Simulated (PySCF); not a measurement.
How well does each level of theory give the lattice parameter a of rock-salt LiF?

Reference value: 3.972 Å (measured, static lattice: zero-point anharmonic expansion removed, our sources range from 3.964 to 3.974; as tabulated in Mejia-Rodriguez and Trickey (2018), arXiv:1807.09216).

| level (code) | value (Å) |
|---|---|
| PBE (PySCF) | … |
| PBE0 (PySCF) | 4.009 ± 0.02 |
| Hartree–Fock (PySCF) | 3.982 ± 0.02 |
| CCSD (PySCF) | 4.006 ± 0.02 |

Question: Complete the blanks.

Answer: 
- PBE (PySCF), value (Å): 4.066 ± 0.02

Errors against the reference: PBE +2.37 %, PBE0 +0.93 %, Hartree–Fock +0.25 %, CCSD +0.86 %.

Closest of the ranked levels by central value: Hartree–Fock (+0.25 %), though its lead over CCSD and PBE0 is not clear of the bars. Farthest off among them: PBE (+2.37 %). PBE, PBE0 and CCSD lie above the reference by more than their bars; Hartree–Fock agrees with it within its bar.

A ± on a computed value is a rough bar: the spread of its extrapolation, a floor set from checks against published values, or a statistical error.

Differences are worked out from the printed values.
